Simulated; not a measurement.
# SiH₄O (triplet): one geometry, many settings at distance Si1–H5 along a hydrogen transfer = 1.796 Å

Aim: run SiH₄O (triplet) at one geometry under a spread of methods and options, and see what each costs and gives.

Method: the settings change from run to run; program: unnamed code, Gaussian basis.

10 further runs of the same task are left out: 1 for a mislabelled method, 9 that didn't finish.

## (1) The geometry

The geometry derives from fragments relaxed apart (PBE0/def2-TZVP) and kept rigid, so it is no stationary point. A hydrogen atom is moved between rigid fragments.

6 atoms, charge 0, spin multiplicity 3.

Atoms are counted from 1 here; the program's logs count them from 0.

Bond lengths: Si1–H2 1.485 Å, Si1–H3 1.485 Å, Si1–H4 1.485 Å, H5–O6 1.042 Å. Angles: H2–Si1–H3 109.5°, H2–Si1–H4 109.5°, H3–Si1–H4 109.5°.

## (2) MP2 on ROHF/cc-pVDZ

The input, in.yaml:

```yaml
crystal:
  periodic: [false, false, false]
  atoms:
    - {symbol: Si, position_ang: [-0.950194, 0.000000, 0.000000]}
    - {symbol: H, position_ang: [-1.445066, 1.399708, 0.000000]}
    - {symbol: H, position_ang: [-1.445065, -0.699854, 1.212183]}
    - {symbol: H, position_ang: [-1.445066, -0.699854, -1.212183]}
    - {symbol: H, position_ang: [0.845806, 0.000000, 0.000000]}
    - {symbol: O, position_ang: [1.887806, 0.000000, 0.000000]}
basis:
  gaussian: {orbitals: cc-pVDZ}
magnetization: {spin_polarized: false, initial_magnetization: 2}
hamiltonian: {pseudopotentials: {relativity: scalar}}
correlation: {method: mp2, electrons: valence}
```

Started as:

```
$ dft run in.yaml --threads 1 --pin off --events-out ev --progress --plain --max-ram 2393MiB
```

Log:

```text
Functional definition: HF
  name "HF"
  cite "Fock, Z. Phys. 61, 126 (1930) doi:10.1007/BF01340294"
  parent pbe
  exchange = exact_x
  correlation = 0
482 factors; integrals over basis functions are off by at most 1.5e-3 eV
mean field evaluation 1: about -9966.7156 eV, gradient 3.4e1 eV
mean field evaluation 2: about -9966.7368 eV, gradient 3.4e1 eV
mean field evaluation 4: about -9974.5952 eV, gradient 7.8e0 eV
mean field evaluation 8: about -9974.9688 eV, gradient 1.5e0 eV
mean field evaluation 16: about -9975.0025 eV, gradient 1.0e-6 eV
mean field evaluation 32: about -9975.0023 eV, gradient 2.7e-1 eV
mean field evaluation 64: about -9966.2725 eV, gradient 3.4e1 eV
mean field evaluation 96: about -9975.0025 eV, gradient 1.2e-2 eV
mean field -9975.00247821 eV, -366.5745797746 hartree, gradient 1.0e-6 eV, S^2 2.000000; 5 other end points of the search recorded, 0 dependent functions left out
mean field evaluation 128: about -9975.2585 eV, gradient 5.8e-2 eV
6 core orbitals not correlated: weight in the atoms' cores, before any rotation towards them, 1.000 or more for the frozen orbitals, at most 0.000 for the correlated occupied ones
reference -9975.00247821 eV, -366.5745797746 hartree; 8, 6 occupied and 38, 40 virtual orbitals, 482 factors
second order -7.00480621 eV of doubles, -0.14190453 eV of singles
Total energy: -9982.14918895 eV, -366.8372165502 hartree
Relativity: scalar
```

Wall time 1.2 s (1 thread of Arm Neoverse V2, shared host).

## (3) BCCD on UHF/6-31G

Edit in.yaml of step 2 so:

```diff
@@ -10,5 +10,6 @@
 basis:
-  gaussian: {orbitals: cc-pVDZ}
-magnetization: {spin_polarized: false, initial_magnetization: 2}
-hamiltonian: {pseudopotentials: {relativity: scalar}}
-correlation: {method: mp2, electrons: valence}
+  gaussian: {orbitals: 6-31G}
+magnetization: {spin_polarized: true, initial_magnetization: 2}
+hamiltonian: {pseudopotentials: {relativity: none}}
+correlation: {method: bccd, electrons: all}
+output: {forces: true}
```

The command is unchanged.

Log:

```text
Functional definition: HF
  name "HF"
  cite "Fock, Z. Phys. 61, 126 (1930) doi:10.1007/BF01340294"
  parent pbe
  exchange = exact_x
  correlation = 0
343 factors; integrals over basis functions are off by at most 2.3e-4 eV
mean field evaluation 1: about -9955.2492 eV, gradient 1.3e1 eV
mean field evaluation 2: about -9955.2547 eV, gradient 1.3e1 eV
mean field evaluation 4: about -9956.7327 eV, gradient 1.8e0 eV
mean field evaluation 8: about -9956.7737 eV, gradient 4.2e-3 eV
mean field evaluation 16: about -9956.7253 eV, gradient 1.8e0 eV
mean field evaluation 32: about -9956.7649 eV, gradient 9.6e-1 eV
mean field evaluation 64: about -9956.7741 eV, gradient 1.1e-1 eV
mean field -9956.77373254 eV, -365.9046857273 hartree, gradient 1.2e-6 eV, S^2 2.026442; 5 other end points of the search recorded, 0 dependent functions left out
determinant -9956.77373254 eV, -365.9046857273 hartree, with singles and doubles -9961.53651118 eV, -366.0797146138 hartree
determinant -9953.87665706 eV, -365.7982201669 hartree, with singles and doubles -9957.96976498 eV, -365.9486391086 hartree
reference -9956.77373254 eV, -365.9046857273 hartree; 14, 12 occupied and 16, 18 virtual orbitals, 343 factors
second order -3.94363151 eV of doubles, -0.00000000 eV of singles
cycle   1  -4.75721268 eV  change    5.6e-3 eV  update   4.0e-3
cycle   2  -4.75640626 eV  change    8.1e-4 eV  update   1.4e-3
cycle   3  -4.75662529 eV  change   -2.2e-4 eV  update   8.3e-4
cycle   4  -4.75671830 eV  change   -9.3e-5 eV  update   2.6e-4
cycle   5  -4.75690132 eV  change   -1.8e-4 eV  update   1.1e-4
cycle   6  -4.75691805 eV  change   -1.7e-5 eV  update   3.5e-5
cycle   7  -4.75691075 eV  change    7.3e-6 eV  update   1.1e-5
cycle   8  -4.75690880 eV  change    1.9e-6 eV  update   3.9e-6
cycle   9  -4.75690778 eV  change    1.0e-6 eV  update   1.6e-6
cycle  10  -4.75690776 eV  change    2.1e-8 eV  update   6.9e-7
cycle  11  -4.75690796 eV  change   -2.0e-7 eV  update   3.6e-7
cycle  12  -4.75690811 eV  change   -1.5e-7 eV  update   1.7e-7
cycle  13  -4.75690808 eV  change    3.1e-8 eV  update   6.8e-8
cycle  14  -4.75690808 eV  change    2.5e-9 eV  update   3.3e-8
cycle  15  -4.75690805 eV  change    2.8e-8 eV  update   2.0e-8
cycle  16  -4.75690806 eV  change   -9.7e-9 eV  update   1.4e-8
cycle  17  -4.75690806 eV  change   -2.2e-9 eV  update   1.0e-8
cycle  18  -4.75690807 eV  change   -2.9e-9 eV  update   8.3e-9
cycle  19  -4.75690806 eV  change    5.2e-9 eV  update   6.9e-9
cycle  20  -4.75690806 eV  change   -1.1e-9 eV  update   6.3e-9
cycle   1  -4.75690765 eV  update   6.8e-8
cycle   2  -4.75690757 eV  change    7.9e-8 eV  update   2.1e-8
cycle   3  -4.75690755 eV  change    2.3e-8 eV  update   6.8e-9
cycle   4  -4.75690754 eV  change    2.4e-9 eV  update   2.5e-9
the calculation of the forces begins
Total energy: -9961.53064009 eV, -366.0794988552 hartree
Atom 0 at    -0.950194     0.000000     0.000000 Å, force    -1.473405     0.048321     0.000000 eV/Å
Atom 1 at    -1.445066     1.399708     0.000000 Å, force    -0.067722     0.562846     0.000000 eV/Å
Atom 2 at    -1.445065    -0.699854     1.212183 Å, force    -0.057184    -0.299631     0.489159 eV/Å
Atom 3 at    -1.445066    -0.699854    -1.212183 Å, force    -0.057184    -0.299631    -0.489159 eV/Å
Atom 4 at     0.845806     0.000000     0.000000 Å, force     0.458554    -0.000971    -0.000000 eV/Å
Atom 5 at     1.887806     0.000000     0.000000 Å, force     1.196941    -0.010933    -0.000000 eV/Å
Dipole moment:    -0.403545    -0.000803     0.000000 e Å
```

Wall time 5.5 s (1 thread of Arm Neoverse V2, shared host).

From the report: ⟨S²⟩ of the determinant 2.026 (pure triplet: 2.00); correlation -4.7569 eV; largest double amplitude 0.04.

## (4) CASSCF(8,6)/STO-3G

Edit in.yaml of step 3 so:

```diff
@@ -10,6 +10,5 @@
 basis:
-  gaussian: {orbitals: 6-31G}
-magnetization: {spin_polarized: true, initial_magnetization: 2}
+  gaussian: {orbitals: STO-3G, point_charges: [{charge: 1.00, position_ang: [6.021, 0.733, -0.583]}]}
+magnetization: {spin_polarized: false, initial_magnetization: 2}
 hamiltonian: {pseudopotentials: {relativity: none}}
-correlation: {method: bccd, electrons: all}
-output: {forces: true}
+correlation: {active_space: {window: {electrons: 8, orbitals: 6}}}
```

The command is unchanged.

Log:

```text
Functional definition: HF
  name "HF"
  cite "Fock, Z. Phys. 61, 126 (1930) doi:10.1007/BF01340294"
  parent pbe
  exchange = exact_x
  correlation = 0
209 factors; integrals over basis functions are off by at most 3.2e-5 eV
mean field evaluation 1: about -9832.7676 eV, gradient 2.7e1 eV
mean field evaluation 2: about -9832.8052 eV, gradient 2.7e1 eV
mean field evaluation 4: about -9840.4791 eV, gradient 2.0e0 eV
mean field evaluation 8: about -9840.5254 eV, gradient 3.0e-3 eV
mean field evaluation 16: about -9840.5253 eV, gradient 4.9e-4 eV
mean field evaluation 32: about -9840.5274 eV, gradient 6.0e-5 eV
mean field evaluation 64: about -9840.5255 eV, gradient 9.4e-3 eV
mean field evaluation 96: about -9840.5261 eV, gradient 2.0e-3 eV
mean field evaluation 128: about -9840.5274 eV, gradient 1.8e-6 eV
mean field -9840.52738381 eV, -361.6327112059 hartree, gradient 1.0e-6 eV, S^2 2.000000; 6 other end points of the search recorded, 0 dependent functions left out
reference -9840.52738381 eV, -361.6327112059 hartree; 14, 12 occupied and 4, 6 virtual orbitals, 209 factors
state -9841.39926919 eV, -361.6647524028 hartree
Total energy: -9841.39926919 eV, -361.6647524028 hartree
```

Run time: 0.69 s. Hardware: 1 thread of Arm Neoverse V2, shared host.

From the report: 225 determinants; active occupations 2.00, 2.00, 1.97, 1.00, 1.00, 0.03.

## (5) The runs in one table

| level | correlated | functions | energy (eV) | time |
| --- | --- | --- | --- | --- |
| MP2 on ROHF/cc-pVDZ (relativity set) | valence | 52 | -9982.1492 | 1.2 s |
| BCCD on UHF/6-31G | all | 30 | -9961.5306 | 5.5 s |
| CASSCF(8,6)/STO-3G (beside a point charge) |  | 18 | -9841.3993 | 0.69 s |

## (6) What came out

```
quantity                                               value
    runs                                                   3
quickest  CASSCF(8,6)/STO-3G (beside a point charge), 0.69 s
 slowest                            BCCD on UHF/6-31G, 5.5 s
```

Total energies in different bases, with other cores or another treatment of relativity can't be set against each other. BCCD on UHF/6-31G took 8 times as long as CASSCF(8,6)/STO-3G (beside a point charge); the jobs differ in more than the method.
